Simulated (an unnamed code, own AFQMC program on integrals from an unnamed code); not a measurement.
# SiC (singlet): quantum Monte Carlo beside coupled cluster at distance Si1–C2 = 2.556 Å, 6-31G, part 2 of 4

unnamed code, Gaussian basis, and an in-house AFQMC program on its integrals; all values are calculated; 6-31G, frozen cores. Earlier steps stand in the parts before.

## (14) Phaseless AFQMC, single-determinant trial on RHF

It reads the integrals that the CCSD(T) run on this determinant wrote.

On the command line:

```sh
> afqmc ham --method phaseless --trial hf --walkers 400 --populations 1 --least-time 40 --time-step 0.005 --steps-per-block 20 --equilibration-blocks 160 --max-blocks 600 --target-error 0.00204 --factor-cut 1e-05 --seed 6572 --taylor-order 6
```

Standard output:

```text
orbitals 16  electrons 4 4  factors 86 of 267
reference energy -326.40610325 Eh
CCSD correlation -0.18228510 Eh in 19 cycles, weight of the determinant in the CISD state 0.5009
energy of the start -326.406103 Eh
 block  time / (1/Eh)  mean weight  energy / Eh
     1     0.100  1.0000  -326.420053
     2     0.200  1.0001  -326.434955
     3     0.300  1.0003  -326.446001
     4     0.400  1.0005  -326.455578
     5     0.500  1.0006  -326.464842
     6     0.600  1.0005  -326.472133
     7     0.700  1.0005  -326.478282
     8     0.800  1.0002  -326.482670
     9     0.900  1.0008  -326.489039
    10     1.000  1.0003  -326.494024
    20     2.000  1.0000  -326.527133
    39     3.900  1.0001  -326.559834
    58     5.800  0.9997  -326.590588
    77     7.700  1.0007  -326.576968
    96     9.600  1.0003  -326.574893
   115    11.500  1.0003  -326.602323
   134    13.400  1.0005  -326.611397
   153    15.300  0.9993  -326.566659
   172    17.200  0.9992  -326.563998
   191    19.100  1.0005  -326.590634
   210    21.000  0.9997  -326.570840
   229    22.900  1.0000  -326.583288
   248    24.800  1.0007  -326.588701
   267    26.700  0.9997  -326.562153
   286    28.600  0.9997  -326.581325
   305    30.500  1.0000  -326.564380
   324    32.400  0.9998  -326.608536
   343    34.300  1.0003  -326.582562
   362    36.200  0.9996  -326.560975
   381    38.100  0.9999  -326.583585
   400    40.000  0.9999  -326.587230
   419    41.900  0.9998  -326.594318
   438    43.800  1.0000  -326.591975
   457    45.700  0.9993  -326.624114
   476    47.600  0.9998  -326.579299
   495    49.500  0.9997  -326.580078
   514    51.400  0.9992  -326.603080
   533    53.300  0.9990  -326.584793
   552    55.200  1.0000  -326.618361
   571    57.100  0.9994  -326.595881
   590    59.000  1.0005  -326.579354
   609    60.900  0.9995  -326.574589
   628    62.800  0.9987  -326.558704
   647    64.700  1.0006  -326.591379
   666    66.600  0.9996  -326.573185
   685    68.500  0.9987  -326.573423
   704    70.400  0.9997  -326.602571
   723    72.300  1.0000  -326.582342
   742    74.200  1.0002  -326.572238
blocks merged  error / Eh  count
     1  0.000733  600
     2  0.000960  300
     4  0.001256  150
     8  0.001539  75
    16  0.001952  37
    32  0.002285  18
    64  0.002486  9
energy -326.586785 +/- 0.002285 Eh
```

Energy -8886.8791 ± 0.0622 eV. Caveats: constraint bias not in the error; large difference.

## (15) Free-projection AFQMC, CISD trial on RHF (settings varied)

It reads the integrals that the CCSD(T) run on this determinant wrote.

On the command line:

```sh
> afqmc ham --method free --trial cisd --walkers 20 --time-step 0.02 --max-blocks 60 --target-error 0.00136 --factor-cut 0.001 --seed 92 --times 0.0,0.2,0.4,0.8,1.2 --taylor-order 4
```

Standard output:

```text
orbitals 16  electrons 4 4  factors 63 of 267
reference energy -326.40610325 Eh
CCSD correlation -0.18232857 Eh in 19 cycles, weight of the determinant in the CISD state 0.5007
repeat  energy at the last time / Eh  error
    10  -326.603062  0.005117
    20  -326.598871  0.003123
    30  -326.598761  0.002419
    40  -326.598806  0.002064
    50  -326.598829  0.001851
    60  -326.599440  0.001674
time / (1/Eh)  energy / Eh  error  mean overlap
  0.00  -326.587825  0.001766  2.0038
  0.20  -326.593299  0.002087  1.9726
  0.40  -326.593583  0.001749  2.0018
  0.80  -326.596598  0.001510  2.0218
  1.20  -326.599440  0.001674  2.0003
energy -326.599440 +/- 0.001674 Eh
```

Energy -8887.2235 ± 0.0456 eV. Caveats: remainder of the start not in the error; large difference.

## (16) UHF

The input, in.yaml:

```yaml
crystal:
  periodic: [false, false, false]
  atoms:
    - {symbol: Si, position_ang: [0.000000, 0.000000, 0.000000]}
    - {symbol: C, position_ang: [0.000000, 0.000000, 2.556000]}
basis:
  gaussian: {orbitals: 6-31G}
magnetization: {spin_polarized: true, initial_magnetization: 0}
hamiltonian: {xc: hf}
output: {orbitals: {seedname: orbitals}}
```

On the command line:

```sh
> dft run in.yaml --threads 1 --pin off --events-out ev --progress --plain --max-ram 1382MiB
```

Standard output (excerpt; [...] marks lines left out):

```text
Functional definition: HF
  name "HF"
  cite "Fock, Z. Phys. 61, 126 (1930) doi:10.1007/BF01340294"
  parent pbe
[...]
267 factors; integrals over basis functions are off by at most 1.4e-4 eV
[...]
mean field -8884.84734106 eV, -326.5121174182 hartree, gradient 1.1e-6 eV, S^2 1.979633; 16 other end points of the search recorded, 0 dependent functions left out
reference -8884.84734106 eV, -326.5121174182 hartree; 10, 10 occupied and 12, 12 virtual orbitals, 267 factors
Total energy: -8884.84734106 eV, -326.5121174182 hartree
```

Run time: 4.8 s. Hardware: 1 thread of Intel Xeon at 2.50GHz (Skylake/Cascade Lake), shared host.

From the report: ⟨S²⟩ of the determinant 1.980 (pure singlet: 0.00). The determinant is far from a pure spin state, so its energy mixes those of several spin states (harmless only where they are near-degenerate, as at dissociation).

## (17) CCSD(T) on UHF

in.yaml, as its differences from that of step 16:

```diff
@@ -8,3 +8,2 @@
 magnetization: {spin_polarized: true, initial_magnetization: 0}
-hamiltonian: {xc: hf}
-output: {orbitals: {seedname: orbitals}}
+correlation: {method: ccsd_t, electrons: outside_noble_gas, hamiltonian_folder: ham}
```

Same command.

Standard output:

```text
Functional definition: HF
  name "HF"
  cite "Fock, Z. Phys. 61, 126 (1930) doi:10.1007/BF01340294"
  parent pbe
  exchange = exact_x
  correlation = 0
267 factors; integrals over basis functions are off by at most 1.4e-4 eV
mean field evaluation 1: about -8881.5360 eV, gradient 3.7e0 eV
mean field evaluation 2: about -8881.5637 eV, gradient 3.8e0 eV
mean field evaluation 4: about -8881.7382 eV, gradient 1.0e0 eV
mean field evaluation 8: about -8881.7040 eV, gradient 2.5e-1 eV
mean field evaluation 16: about -8881.9625 eV, gradient 4.5e-5 eV
mean field evaluation 32: about -8884.7842 eV, gradient 2.7e-1 eV
mean field evaluation 64: about -8884.8438 eV, gradient 1.1e-1 eV
mean field evaluation 96: about -8884.5980 eV, gradient 7.9e-1 eV
mean field evaluation 128: about -8881.7236 eV, gradient 3.5e-1 eV
mean field evaluation 160: about -8881.6981 eV, gradient 1.4e-1 eV
mean field evaluation 192: about -8881.7027 eV, gradient 5.4e-3 eV
mean field evaluation 224: about -8881.7027 eV, gradient 5.4e-3 eV
mean field evaluation 256: about -8884.5744 eV, gradient 1.5e-3 eV
mean field evaluation 288: about -8884.4855 eV, gradient 1.2e-6 eV
mean field evaluation 320: about -8884.7307 eV, gradient 3.7e-3 eV
mean field evaluation 352: about -8884.7706 eV, gradient 2.4e-1 eV
mean field evaluation 384: about -8884.8248 eV, gradient 4.2e-1 eV
mean field evaluation 416: about -8884.8007 eV, gradient 5.9e-1 eV
mean field evaluation 448: about -8884.5744 eV, gradient 1.0e-2 eV
mean field evaluation 480: about -8880.7635 eV, gradient 6.5e0 eV
mean field evaluation 512: about -8884.5730 eV, gradient 3.8e-1 eV
mean field evaluation 544: about -8883.0179 eV, gradient 7.6e0 eV
mean field evaluation 576: about -8881.0650 eV, gradient 4.8e0 eV
mean field evaluation 608: about -8884.1024 eV, gradient 1.9e0 eV
mean field evaluation 640: about -8883.8583 eV, gradient 3.6e-1 eV
mean field evaluation 672: about -8883.8601 eV, gradient 3.7e-1 eV
mean field evaluation 704: about -8883.7826 eV, gradient 5.5e-1 eV
mean field evaluation 736: about -8884.1003 eV, gradient 1.9e0 eV
mean field evaluation 768: about -8884.1036 eV, gradient 1.9e0 eV
mean field evaluation 800: about -8883.8590 eV, gradient 3.7e-1 eV
mean field evaluation 832: about -8883.7017 eV, gradient 4.2e-1 eV
mean field evaluation 864: about -8883.8087 eV, gradient 7.4e-1 eV
mean field evaluation 896: about -8883.2108 eV, gradient 3.2e0 eV
mean field evaluation 928: about -8883.7466 eV, gradient 2.7e-1 eV
mean field evaluation 960: about -8884.8473 eV, gradient 3.9e-3 eV
mean field evaluation 992: about -8884.4026 eV, gradient 2.0e0 eV
mean field evaluation 1024: about -8882.6171 eV, gradient 4.2e-4 eV
mean field evaluation 1056: about -8884.3509 eV, gradient 2.0e0 eV
mean field evaluation 1088: about -8883.6965 eV, gradient 8.7e-2 eV
mean field evaluation 1120: about -8883.7452 eV, gradient 2.4e-1 eV
mean field evaluation 1152: about -8883.7731 eV, gradient 4.2e-1 eV
mean field evaluation 1184: about -8883.6489 eV, gradient 8.4e-1 eV
mean field evaluation 1216: about -8883.6732 eV, gradient 6.9e-1 eV
mean field evaluation 1248: about -8883.7584 eV, gradient 2.2e0 eV
mean field evaluation 1280: about -8883.7561 eV, gradient 2.3e0 eV
mean field evaluation 1312: about -8883.8244 eV, gradient 2.3e-1 eV
mean field evaluation 1344: about -8883.6303 eV, gradient 4.6e-1 eV
mean field evaluation 1376: about -8882.6510 eV, gradient 6.2e-1 eV
mean field evaluation 1408: about -8883.4672 eV, gradient 4.1e-2 eV
mean field evaluation 1440: about -8883.3069 eV, gradient 1.1e-1 eV
mean field evaluation 1472: about -8882.9284 eV, gradient 1.1e-1 eV
mean field evaluation 1504: about -8882.9091 eV, gradient 5.0e-1 eV
mean field evaluation 1536: about -8882.9535 eV, gradient 3.3e-1 eV
mean field evaluation 1568: about -8883.8710 eV, gradient 2.7e-3 eV
mean field evaluation 1600: about -8882.9016 eV, gradient 5.5e-1 eV
mean field evaluation 1632: about -8882.9327 eV, gradient 1.2e-1 eV
mean field evaluation 1664: about -8882.7268 eV, gradient 7.2e-3 eV
mean field evaluation 1696: about -8882.7275 eV, gradient 3.5e-2 eV
mean field evaluation 1728: about -8882.3203 eV, gradient 6.0e-4 eV
mean field evaluation 1760: about -8882.3203 eV, gradient 2.4e-3 eV
mean field evaluation 1792: about -8881.7850 eV, gradient 9.3e-4 eV
mean field evaluation 1824: about -8881.9625 eV, gradient 7.3e-4 eV
mean field evaluation 1856: about -8881.9617 eV, gradient 2.5e-1 eV
mean field evaluation 1888: about -8881.4134 eV, gradient 2.9e-1 eV
mean field evaluation 1920: about -8880.1193 eV, gradient 5.8e0 eV
mean field evaluation 1952: about -8883.3067 eV, gradient 1.5e-1 eV
mean field evaluation 1984: about -8882.7507 eV, gradient 1.7e-3 eV
mean field evaluation 2016: about -8881.7027 eV, gradient 3.9e-3 eV
mean field evaluation 2048: about -8880.2775 eV, gradient 9.5e0 eV
mean field evaluation 2080: about -8882.5229 eV, gradient 3.4e0 eV
mean field evaluation 2112: about -8880.5217 eV, gradient 1.0e1 eV
mean field evaluation 2144: about -8875.3139 eV, gradient 1.5e1 eV
mean field evaluation 2176: about -8884.4364 eV, gradient 4.8e-1 eV
mean field evaluation 2208: about -8881.3859 eV, gradient 3.2e-1 eV
mean field -8884.84734106 eV, -326.5121174182 hartree, gradient 2.4e-6 eV, S^2 1.979633; 41 other end points of the search recorded, 0 dependent functions left out
determinant -8884.84734106 eV, -326.5121174182 hartree, with singles and doubles -8886.95014453 eV, -326.5893940204 hartree
determinant -8884.61031640 eV, -326.5034069224 hartree, with singles and doubles -8886.54630882 eV, -326.5745533319 hartree
determinant -8884.57435217 eV, -326.5020852615 hartree, with singles and doubles -8887.14774388 eV, -326.5966556625 hartree
determinant -8884.48553082 eV, -326.4988211371 hartree, with singles and doubles -8887.00907697 eV, -326.5915597475 hartree
determinant -8883.87102206 eV, -326.4762383566 hartree, with singles and doubles -8886.89103346 eV, -326.5872217286 hartree
determinant -8883.69733649 eV, -326.4698555296 hartree, with singles and doubles -8886.75639519 eV, -326.5822738636 hartree
determinant -8883.64659402 eV, -326.4679907782 hartree, with singles and doubles -8886.30255382 eV, -326.5655955006 hartree
determinant -8883.46737716 eV, -326.4614046803 hartree, with singles and doubles -8886.25977022 eV, -326.5640232325 hartree
determinant -8883.30694247 eV, -326.4555088142 hartree, with singles and doubles -8886.23946717 eV, -326.5632771090 hartree
determinant -8882.91554085 eV, -326.4411250697 hartree, with singles and doubles -8886.68972515 eV, -326.5798237847 hartree
determinant -8882.75068582 eV, -326.4350667591 hartree, with singles and doubles -8884.86800076 eV, -326.5128766482 hartree
determinant -8882.72681617 eV, -326.4341895656 hartree, with singles and doubles -8887.14164750 eV, -326.5964316246 hartree
determinant -8882.61714868 eV, -326.4301593599 hartree, with singles and doubles -8886.52062210 eV, -326.5736093621 hartree
determinant -8882.41466274 eV, -326.4227181387 hartree, with singles and doubles -8887.00393125 eV, -326.5913706459 hartree
determinant -8882.32026242 eV, -326.4192489912 hartree, with singles and doubles -8885.10061207 eV, -326.5214249560 hartree
determinant -8882.06994391 eV, -326.4100499556 hartree, with singles and doubles -8884.99914353 eV, -326.5176960560 hartree
determinant -8881.96254860 eV, -326.4061032508 hartree, with singles and doubles -8886.86930316 eV, -326.5864231549 hartree
determinant -8881.95394763 eV, -326.4057871709 hartree, with singles and doubles -8885.05903675 eV, -326.5198970914 hartree
determinant -8881.78501687 eV, -326.3995790799 hartree, with singles and doubles -8883.76575593 eV, -326.4723698976 hartree
determinant -8881.46552146 eV, -326.3878378400 hartree, with singles and doubles -8883.37387118 eV, -326.4579683990 hartree
determinant -8881.42948785 eV, -326.3865136293 hartree, with singles and doubles -8884.28099754 eV, -326.4913046778 hartree
determinant -8884.84734106 eV, -326.5121174182 hartree, with singles and doubles -8887.00235082 eV, -326.5913125662 hartree
determinant -8884.57435217 eV, -326.5020852615 hartree, with singles and doubles -8887.18880107 eV, -326.5981644866 hartree
determinant -8884.48553082 eV, -326.4988211371 hartree, with singles and doubles -8887.09642579 eV, -326.5947697575 hartree
determinant -8883.87102206 eV, -326.4762383566 hartree, with singles and doubles -8887.09308296 eV, -326.5946469106 hartree
determinant -8883.69733649 eV, -326.4698555296 hartree, with singles and doubles -8887.10723893 eV, -326.5951671329 hartree
determinant -8882.91554085 eV, -326.4411250697 hartree, with singles and doubles -8886.89468380 eV, -326.5873558760 hartree
determinant -8882.72681617 eV, -326.4341895656 hartree, with singles and doubles -8887.09556922 eV, -326.5947382790 hartree
determinant -8882.41466274 eV, -326.4227181387 hartree, with singles and doubles -8887.01097879 eV, -326.5916296383 hartree
determinant -8881.96254860 eV, -326.4061032508 hartree, with singles and doubles -8886.92277717 eV, -326.5883882884 hartree
6 core orbitals not correlated: weight in the atoms' cores, before any rotation towards them, 1.000 or more for the frozen orbitals, at most 0.000 for the correlated occupied ones
reference -8882.41466274 eV, -326.4227181387 hartree; 4, 4 occupied and 12, 12 virtual orbitals, 267 factors
second order -4.41959757 eV of doubles, -0.00000000 eV of singles
cycle   1  -4.06090482 eV  change   -6.1e-1 eV  update   9.7e-2
cycle   2  -4.46790332 eV  change   -4.1e-1 eV  update   4.7e-2
cycle   3  -4.51685358 eV  change   -4.9e-2 eV  update   2.0e-2
cycle   4  -4.56326492 eV  change   -4.6e-2 eV  update   1.4e-2
cycle   5  -4.58927066 eV  change   -2.6e-2 eV  update   7.6e-3
cycle   6  -4.59078658 eV  change   -1.5e-3 eV  update   3.0e-3
cycle   7  -4.59466124 eV  change   -3.9e-3 eV  update   2.1e-3
cycle   8  -4.59469025 eV  change   -2.9e-5 eV  update   1.6e-3
cycle   9  -4.59572461 eV  change   -1.0e-3 eV  update   1.3e-3
cycle  10  -4.59605214 eV  change   -3.3e-4 eV  update   1.0e-3
cycle  11  -4.59621141 eV  change   -1.6e-4 eV  update   6.7e-4
cycle  12  -4.59617199 eV  change    3.9e-5 eV  update   4.0e-4
cycle  13  -4.59644964 eV  change   -2.8e-4 eV  update   2.2e-4
cycle  14  -4.59631236 eV  change    1.4e-4 eV  update   1.1e-4
cycle  15  -4.59627387 eV  change    3.8e-5 eV  update   5.0e-5
cycle  16  -4.59629023 eV  change   -1.6e-5 eV  update   2.0e-5
cycle  17  -4.59631901 eV  change   -2.9e-5 eV  update   9.4e-6
cycle  18  -4.59631612 eV  change    2.9e-6 eV  update   5.0e-6
cycle  19  -4.59631288 eV  change    3.2e-6 eV  update   2.6e-6
perturbative correction -0.34829649 eV, -0.0127996598 hartree
WARN: these amplitudes may be one of several solutions (largest doubles amplitude 0.28, level shift 3.49 eV)
Total energy: -8887.35927210 eV, -326.6044291813 hartree
```

Wall time 31 s (1 thread of Intel Xeon at 2.50GHz (Skylake/Cascade Lake), shared host).

From the report: ⟨S²⟩ of the determinant 1.000 (pure singlet: 0.00); correlation -4.9446 eV; T1 0.026; largest double amplitude 0.28. The determinant is far from a pure spin state, so its energy mixes those of several spin states (harmless only where they are near-degenerate, as at dissociation). The report flags that the cluster equations may have other roots.

This run also writes the integrals to the folder ham.

[end of part 2 of 4]
